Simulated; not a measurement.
# BS (doublet): PBE, r2SCAN, PBE0, B3LYP, wB97M-V over a scan of the distance B1–S2, cc-pVDZ

Aim: run BS (doublet) with these functionals over a scan of the distance B1–S2, and hold them against the top wave-function level at the same points.

The runs use an electronic-structure code, Gaussian basis; cc-pVDZ, all electrons in the functionals.

To be run: PBE, r2SCAN, PBE0, B3LYP, wB97M-V, at 1.413 Å; 1.608 Å; 1.780 Å; 2.196 Å; 2.909 Å; 4.270 Å.

1 further run of the same task is left out (for a known fault of the program).

## Step 1: The geometry

The geometry derives from a PBE0/def2-TZVP stationary point (not a proven minimum). One bond is set to the value named and the two fragments are kept rigid.

2 atoms, charge 0, spin multiplicity 2.

Atoms are counted from 1 here; the program's logs count them from 0.

Bond lengths: B1–S2 1.608 Å.

No dispersion term is added; wB97M-V holds VV10 nonlocal correlation. B3LYP takes the VWN-RPA correlation.

The geometry shown and the zero of energy belong to the point 1.608 Å. The yardstick, FCI, and other wave-function levels (R restricted, U unrestricted, valence and pair active spaces) come from earlier runs.

## Step 2: PBE, 1.413 Å

Input file in.yaml:

```yaml
crystal:
  periodic: [false, false, false]
  atoms:
    - {symbol: B, position_ang: [0.000000, 0.000000, 0.000000]}
    - {symbol: S, position_ang: [0.000000, 0.000000, 1.413000]}
basis:
  gaussian: {orbitals: cc-pVDZ}
magnetization: {spin_polarized: true, initial_magnetization: 1}
hamiltonian: {xc: {name: PBE}}
output: {orbitals: {seedname: orbitals}}
```

Command:

```console
$ dft run in.yaml --threads 1 --pin off --events-out ev --progress --plain --max-ram 3956MiB --backend cpu
```

Output (excerpt; [...] marks lines left out):

```text
Functional definition: PBE
  name "PBE"
  cite "Perdew, Burke & Ernzerhof, Phys. Rev. Lett. 77, 3865 (1996) doi:10.1103/PhysRevLett.77.3865"
  parent pbe
[...]
327 factors; integrals over basis functions are off by at most 5.6e-4 eV
[...]
mean field -11502.48512679 eV, -422.7085317451 hartree, gradient 1.3e-5 eV, S^2 0.759600; 0 other end points of the search recorded, 0 dependent functions left out
reference -11502.48515244 eV, -422.7085326876 hartree; 11, 10 occupied and 21, 22 virtual orbitals, 327 factors
Total energy: -11502.48515244 eV, -422.7085326876 hartree
```

Run time: 0.46 s. Hardware: 1 thread of AMD EPYC 7R13, shared host.

From the report: ⟨S²⟩ of the determinant 0.760 (pure doublet: 0.75).

## Step 3: PBE, 1.608 Å

Changes to in.yaml since step 2:

```diff
@@ -4,3 +4,3 @@
     - {symbol: B, position_ang: [0.000000, 0.000000, 0.000000]}
-    - {symbol: S, position_ang: [0.000000, 0.000000, 1.413000]}
+    - {symbol: S, position_ang: [0.000000, 0.000000, 1.607700]}
 basis:
```

Launched as before.

Output (excerpt; [...] marks lines left out):

```text
Functional definition: PBE
  name "PBE"
  cite "Perdew, Burke & Ernzerhof, Phys. Rev. Lett. 77, 3865 (1996) doi:10.1103/PhysRevLett.77.3865"
  parent pbe
[...]
325 factors; integrals over basis functions are off by at most 1.3e-3 eV
[...]
mean field -11503.97146671 eV, -422.7631537296 hartree, gradient 8.4e-5 eV, S^2 0.763908; 0 other end points of the search recorded, 0 dependent functions left out
reference -11503.97149253 eV, -422.7631546785 hartree; 11, 10 occupied and 21, 22 virtual orbitals, 325 factors
Total energy: -11503.97149253 eV, -422.7631546785 hartree
```

It took 0.46 s on 1 thread of AMD EPYC 7R13, shared host.

From the report: ⟨S²⟩ of the determinant 0.764 (pure doublet: 0.75).

## Step 4: PBE, 1.780 Å

Changes to in.yaml since step 3:

```diff
@@ -4,3 +4,3 @@
     - {symbol: B, position_ang: [0.000000, 0.000000, 0.000000]}
-    - {symbol: S, position_ang: [0.000000, 0.000000, 1.607700]}
+    - {symbol: S, position_ang: [0.000000, 0.000000, 1.780000]}
 basis:
```

Launched as before.

Output (excerpt; [...] marks lines left out):

```text
Functional definition: PBE
  name "PBE"
  cite "Perdew, Burke & Ernzerhof, Phys. Rev. Lett. 77, 3865 (1996) doi:10.1103/PhysRevLett.77.3865"
  parent pbe
[...]
327 factors; integrals over basis functions are off by at most 9.4e-4 eV
[...]
mean field -11503.66411836 eV, -422.7518588860 hartree, gradient 9.6e-6 eV, S^2 0.767914; 3 other end points of the search recorded, 0 dependent functions left out
reference -11503.66414426 eV, -422.7518598381 hartree; 11, 10 occupied and 21, 22 virtual orbitals, 327 factors
Total energy: -11503.66414426 eV, -422.7518598381 hartree
```

Wall time 0.82 s (1 thread of AMD EPYC 7R13, shared host).

From the report: ⟨S²⟩ of the determinant 0.768 (pure doublet: 0.75).

From 1.608 Å: +7.1 kcal/mol.

## Step 5: PBE, 2.196 Å

Changes to in.yaml since step 4:

```diff
@@ -4,3 +4,3 @@
     - {symbol: B, position_ang: [0.000000, 0.000000, 0.000000]}
-    - {symbol: S, position_ang: [0.000000, 0.000000, 1.780000]}
+    - {symbol: S, position_ang: [0.000000, 0.000000, 2.196000]}
 basis:
```

Same command.

Output (excerpt; [...] marks lines left out):

```text
Functional definition: PBE
  name "PBE"
  cite "Perdew, Burke & Ernzerhof, Phys. Rev. Lett. 77, 3865 (1996) doi:10.1103/PhysRevLett.77.3865"
  parent pbe
[...]
327 factors; integrals over basis functions are off by at most 9.8e-4 eV
[...]
mean field -11501.41295349 eV, -422.6691301030 hartree, gradient 1.8e-6 eV, S^2 0.790967; 8 other end points of the search recorded, 0 dependent functions left out
reference -11501.41297966 eV, -422.6691310649 hartree; 11, 10 occupied and 21, 22 virtual orbitals, 327 factors
Total energy: -11501.41297966 eV, -422.6691310649 hartree
```

It took 2.2 s on 1 thread of AMD EPYC 7R13, shared host.

From the report: ⟨S²⟩ of the determinant 0.791 (pure doublet: 0.75).

From 1.608 Å: +59.0 kcal/mol.

## Step 6: PBE, 2.909 Å

Changes to in.yaml since step 5:

```diff
@@ -4,3 +4,3 @@
     - {symbol: B, position_ang: [0.000000, 0.000000, 0.000000]}
-    - {symbol: S, position_ang: [0.000000, 0.000000, 2.196000]}
+    - {symbol: S, position_ang: [0.000000, 0.000000, 2.909000]}
 basis:
```

Launched as before.

Output (excerpt; [...] marks lines left out):

```text
Functional definition: PBE
  name "PBE"
  cite "Perdew, Burke & Ernzerhof, Phys. Rev. Lett. 77, 3865 (1996) doi:10.1103/PhysRevLett.77.3865"
  parent pbe
[...]
325 factors; integrals over basis functions are off by at most 8.6e-4 eV
[...]
mean field -11499.54564538 eV, -422.6005077957 hartree, gradient 1.1e-5 eV, S^2 0.854125; 13 other end points of the search recorded, 0 dependent functions left out
reference -11499.54567231 eV, -422.6005087854 hartree; 11, 10 occupied and 21, 22 virtual orbitals, 325 factors
Total energy: -11499.54567231 eV, -422.6005087854 hartree
```

It took 2.8 s on 1 thread of AMD EPYC 7R13, shared host.

From the report: ⟨S²⟩ of the determinant 0.854 (pure doublet: 0.75).

From 1.608 Å: +102.1 kcal/mol.

## Step 7: PBE, 4.270 Å

Changes to in.yaml since step 6:

```diff
@@ -4,3 +4,3 @@
     - {symbol: B, position_ang: [0.000000, 0.000000, 0.000000]}
-    - {symbol: S, position_ang: [0.000000, 0.000000, 2.909000]}
+    - {symbol: S, position_ang: [0.000000, 0.000000, 4.270000]}
 basis:
```

The command is unchanged.

Output (excerpt; [...] marks lines left out):

```text
Functional definition: PBE
  name "PBE"
  cite "Perdew, Burke & Ernzerhof, Phys. Rev. Lett. 77, 3865 (1996) doi:10.1103/PhysRevLett.77.3865"
  parent pbe
[...]
325 factors; integrals over basis functions are off by at most 4.7e-4 eV
[...]
mean field -11498.12592311 eV, -422.5483339646 hartree, gradient 7.7e-6 eV, S^2 1.506382; 11 other end points of the search recorded, 0 dependent functions left out
reference -11498.12595316 eV, -422.5483350691 hartree; 11, 10 occupied and 21, 22 virtual orbitals, 325 factors
Total energy: -11498.12595316 eV, -422.5483350691 hartree
```

Run time: 7.5 s. Hardware: 1 thread of AMD EPYC 7R13, shared host.

From the report: ⟨S²⟩ of the determinant 1.506 (pure doublet: 0.75). The determinant is far from a pure spin state, so its energy mixes those of several spin states (harmless only where they are near-degenerate, as at dissociation).

From 1.608 Å: +134.8 kcal/mol.

## Step 8: r2SCAN, 1.413 Å

Input file in.yaml:

```yaml
crystal:
  periodic: [false, false, false]
  atoms:
    - {symbol: B, position_ang: [0.000000, 0.000000, 0.000000]}
    - {symbol: S, position_ang: [0.000000, 0.000000, 1.413000]}
basis:
  gaussian: {orbitals: cc-pVDZ}
magnetization: {spin_polarized: true, initial_magnetization: 1}
hamiltonian: {xc: {name: r2SCAN}}
output: {forces: true}
```

The command is unchanged.

Output (excerpt; [...] marks lines left out):

```text
Functional definition: r2SCAN
  name "r2SCAN"
  cite "Furness, Kaplan, Ning, Perdew & Sun, J. Phys. Chem. Lett. 11, 8208 (2020) doi:10.1021/acs.jpclett.0c02405"
  cite "Furness, Kaplan, Ning, Perdew & Sun, J. Phys. Chem. Lett. 11, 9248 (2020) doi:10.1021/acs.jpclett.0c03077"
  parent r2scan
[...]
327 factors; integrals over basis functions are off by at most 5.6e-4 eV
[...]
mean field -11507.20009024 eV, -422.8818034559 hartree, gradient 3.6e-5 eV, S^2 0.764602; 0 other end points of the search recorded, 0 dependent functions left out
[...]
reference -11507.20009757 eV, -422.8818037253 hartree; 11, 10 occupied and 21, 22 virtual orbitals, 327 factors
Total energy: -11507.20009757 eV, -422.8818037253 hartree
Atom 0 at     0.000000     0.000000     0.000000 Å, force     0.000000    -0.000000   -16.100989 eV/Å
Atom 1 at     0.000000     0.000000     1.413000 Å, force    -0.000000    -0.000000    16.100989 eV/Å
Dipole moment:    -0.000000     0.000000    -0.061470 e Å
```

Run time: 1.1 s. Hardware: 1 thread of AMD EPYC 7R13, shared host.

From the report: ⟨S²⟩ of the determinant 0.765 (pure doublet: 0.75).

## Step 9: r2SCAN, 1.608 Å

Input file in.yaml:

```yaml
crystal:
  periodic: [false, false, false]
  atoms:
    - {symbol: B, position_ang: [0.000000, 0.000000, 0.000000]}
    - {symbol: S, position_ang: [0.000000, 0.000000, 1.607700]}
basis:
  gaussian: {orbitals: cc-pVDZ}
magnetization: {spin_polarized: true, initial_magnetization: 1}
hamiltonian: {xc: {name: r2SCAN}}
```

Launched as before.

Output (excerpt; [...] marks lines left out):

```text
Functional definition: r2SCAN
  name "r2SCAN"
  cite "Furness, Kaplan, Ning, Perdew & Sun, J. Phys. Chem. Lett. 11, 8208 (2020) doi:10.1021/acs.jpclett.0c02405"
  cite "Furness, Kaplan, Ning, Perdew & Sun, J. Phys. Chem. Lett. 11, 9248 (2020) doi:10.1021/acs.jpclett.0c03077"
  parent r2scan
[...]
325 factors; integrals over basis functions are off by at most 1.3e-3 eV
[...]
mean field -11508.63597619 eV, -422.9345712914 hartree, gradient 1.7e-5 eV, S^2 0.772272; 0 other end points of the search recorded, 0 dependent functions left out
reference -11508.63598358 eV, -422.9345715629 hartree; 11, 10 occupied and 21, 22 virtual orbitals, 325 factors
Total energy: -11508.63598358 eV, -422.9345715629 hartree
```

It took 0.97 s on 1 thread of AMD EPYC 7R13, shared host.

From the report: ⟨S²⟩ of the determinant 0.772 (pure doublet: 0.75).

## Step 10: r2SCAN, 1.780 Å

Changes to in.yaml since step 9:

```diff
@@ -4,3 +4,3 @@
     - {symbol: B, position_ang: [0.000000, 0.000000, 0.000000]}
-    - {symbol: S, position_ang: [0.000000, 0.000000, 1.607700]}
+    - {symbol: S, position_ang: [0.000000, 0.000000, 1.780000]}
 basis:
```

Launched as before.

Output (excerpt; [...] marks lines left out):

```text
Functional definition: r2SCAN
  name "r2SCAN"
  cite "Furness, Kaplan, Ning, Perdew & Sun, J. Phys. Chem. Lett. 11, 8208 (2020) doi:10.1021/acs.jpclett.0c02405"
  cite "Furness, Kaplan, Ning, Perdew & Sun, J. Phys. Chem. Lett. 11, 9248 (2020) doi:10.1021/acs.jpclett.0c03077"
  parent r2scan
[...]
327 factors; integrals over basis functions are off by at most 9.4e-4 eV
[...]
mean field -11508.26032228 eV, -422.9207662646 hartree, gradient 3.0e-5 eV, S^2 0.780836; 0 other end points of the search recorded, 0 dependent functions left out
reference -11508.26032972 eV, -422.9207665381 hartree; 11, 10 occupied and 21, 22 virtual orbitals, 327 factors
Total energy: -11508.26032972 eV, -422.9207665381 hartree
```

Run time: 0.98 s. Hardware: 1 thread of AMD EPYC 7R13, shared host.

From the report: ⟨S²⟩ of the determinant 0.781 (pure doublet: 0.75).

From 1.608 Å: +8.7 kcal/mol.

## Step 11: r2SCAN, 2.196 Å

Changes to in.yaml since step 10:

```diff
@@ -4,3 +4,3 @@
     - {symbol: B, position_ang: [0.000000, 0.000000, 0.000000]}
-    - {symbol: S, position_ang: [0.000000, 0.000000, 1.780000]}
+    - {symbol: S, position_ang: [0.000000, 0.000000, 2.196000]}
 basis:
```

Same command.

Output (excerpt; [...] marks lines left out):

```text
Functional definition: r2SCAN
  name "r2SCAN"
  cite "Furness, Kaplan, Ning, Perdew & Sun, J. Phys. Chem. Lett. 11, 8208 (2020) doi:10.1021/acs.jpclett.0c02405"
  cite "Furness, Kaplan, Ning, Perdew & Sun, J. Phys. Chem. Lett. 11, 9248 (2020) doi:10.1021/acs.jpclett.0c03077"
  parent r2scan
[...]
327 factors; integrals over basis functions are off by at most 9.8e-4 eV
[...]
mean field -11505.88784644 eV, -422.8335793859 hartree, gradient 7.2e-6 eV, S^2 0.899343; 7 other end points of the search recorded, 0 dependent functions left out
reference -11505.88785407 eV, -422.8335796661 hartree; 11, 10 occupied and 21, 22 virtual orbitals, 327 factors
Total energy: -11505.88785407 eV, -422.8335796661 hartree
```

It took 3.5 s on 1 thread of AMD EPYC 7R13, shared host.

From the report: ⟨S²⟩ of the determinant 0.899 (pure doublet: 0.75).

From 1.608 Å: +63.4 kcal/mol.

## Step 12: r2SCAN, 2.909 Å

Changes to in.yaml since step 11:

```diff
@@ -4,3 +4,3 @@
     - {symbol: B, position_ang: [0.000000, 0.000000, 0.000000]}
-    - {symbol: S, position_ang: [0.000000, 0.000000, 2.196000]}
+    - {symbol: S, position_ang: [0.000000, 0.000000, 2.909000]}
 basis:
```

Same command.

Output (excerpt; [...] marks lines left out):

```text
Functional definition: r2SCAN
  name "r2SCAN"
  cite "Furness, Kaplan, Ning, Perdew & Sun, J. Phys. Chem. Lett. 11, 8208 (2020) doi:10.1021/acs.jpclett.0c02405"
  cite "Furness, Kaplan, Ning, Perdew & Sun, J. Phys. Chem. Lett. 11, 9248 (2020) doi:10.1021/acs.jpclett.0c03077"
  parent r2scan
[...]
325 factors; integrals over basis functions are off by at most 8.6e-4 eV
[...]
mean field -11503.97805985 eV, -422.7633960230 hartree, gradient 1.7e-5 eV, S^2 0.925228; 11 other end points of the search recorded, 0 dependent functions left out
reference -11503.97806795 eV, -422.7633963206 hartree; 11, 10 occupied and 21, 22 virtual orbitals, 325 factors
Total energy: -11503.97806795 eV, -422.7633963206 hartree
```

It took 7 s on 1 thread of AMD EPYC 7R13, shared host.

From the report: ⟨S²⟩ of the determinant 0.925 (pure doublet: 0.75).

From 1.608 Å: +107.4 kcal/mol.

## Step 13: r2SCAN, 4.270 Å

Input file in.yaml:

```yaml
crystal:
  periodic: [false, false, false]
  atoms:
    - {symbol: B, position_ang: [0.000000, 0.000000, 0.000000]}
    - {symbol: S, position_ang: [0.000000, 0.000000, 4.270000]}
basis:
  gaussian: {orbitals: cc-pVDZ}
magnetization: {spin_polarized: true, initial_magnetization: 1}
hamiltonian: {xc: {name: r2SCAN}}
output: {forces: true}
```

Same command.

Output (excerpt; [...] marks lines left out):

```text
Functional definition: r2SCAN
  name "r2SCAN"
  cite "Furness, Kaplan, Ning, Perdew & Sun, J. Phys. Chem. Lett. 11, 8208 (2020) doi:10.1021/acs.jpclett.0c02405"
  cite "Furness, Kaplan, Ning, Perdew & Sun, J. Phys. Chem. Lett. 11, 9248 (2020) doi:10.1021/acs.jpclett.0c03077"
  parent r2scan
[...]
325 factors; integrals over basis functions are off by at most 4.7e-4 eV
[...]
mean field -11502.73883636 eV, -422.7178553999 hartree, gradient 8.2e-8 eV, S^2 1.595085; 16 other end points of the search recorded, 0 dependent functions left out
[...]
reference -11502.73884575 eV, -422.7178557448 hartree; 11, 10 occupied and 21, 22 virtual orbitals, 325 factors
Total energy: -11502.73884575 eV, -422.7178557448 hartree
Atom 0 at     0.000000     0.000000     0.000000 Å, force     0.000000    -0.000000     0.238839 eV/Å
Atom 1 at     0.000000     0.000000     4.270000 Å, force    -0.000000     0.000000    -0.238839 eV/Å
Dipole moment:     0.000000     0.000000    -0.519221 e Å
```

Run time: 16 s. Hardware: 1 thread of AMD EPYC 7R13, shared host.

From the report: ⟨S²⟩ of the determinant 1.595 (pure doublet: 0.75). The determinant is far from a pure spin state, so its energy mixes those of several spin states (harmless only where they are near-degenerate, as at dissociation).

From 1.608 Å: +136.0 kcal/mol.

[end of part 1 of 3]
